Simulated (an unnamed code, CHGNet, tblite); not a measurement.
# How well does each level of theory give the equilibrium lattice constant a of tetradymite Bi₂Te₃?

Reference value: 4.386 Å (measured, temperature not stated, no zero-point or thermal correction; as tabulated in Luo et al. (2012), arXiv:1308.1523).

What do GFN1-xTB, CHGNet 0.3.0, LDA, PBE, PBEsol, PBE-D3(BJ), PBE-D4, rVV10, r²SCAN, r²SCAN-D4, HSE06, PBE0 give, and how far is each from the reference?


```csv
level (code),value (Å),difference (%)
GFN1-xTB (tblite),4.273,-2.58
CHGNet 0.3.0 (CHGNet),4.427,+0.93
LDA (unnamed code),4.353,-0.75
PBE (unnamed code),4.448,+1.41
PBEsol (unnamed code),4.381,-0.11
PBE-D3(BJ) (unnamed code),4.387,+0.02
PBE-D4 (unnamed code),4.385,-0.02
rVV10 (unnamed code),4.491,+2.39
r²SCAN (unnamed code),4.419,+0.75
r²SCAN-D4 (unnamed code),4.401,+0.34
HSE06 (unnamed code),4.391,+0.11
PBE0 (unnamed code),4.390,+0.09
```

The reference's temperature isn't stated, so close values are not ranked against it. Off by more than 1.25 % (a bound picked here): GFN1-xTB (-2.58 %), PBE (+1.41 %), rVV10 (+2.39 %).

The measured value isn't corrected to a static lattice, so vibrations enter the comparison. A static lattice is as a rule a little smaller than the measured one.  Density-functional levels without +SOC have no spin–orbit coupling. GFN1-xTB: the method was fitted mainly to molecules. GFN1-xTB: this level closes the gap of the solid. GFN1-xTB: the run uses a supercell at the zone centre in place of a k mesh. CHGNet 0.3.0: the cell moved over 20 % in volume from its start. LDA, PBE, PBEsol, r²SCAN, HSE06, PBE0: the cell comes from a level without a dispersion term, which matters for the spacing of layers, chains or molecules. Cutoffs and k meshes differ between the levels. The unnamed code's density-functional and Hartree–Fock values are scalar-relativistic unless marked +SOC, with PAW data made under PBE.

Machine-learned potentials (CHGNet 0.3.0) are trained on DFT data, which may include these solids.

Differences are worked out from the printed values.

The unnamed code is a quantum-chemistry and plane-wave program.
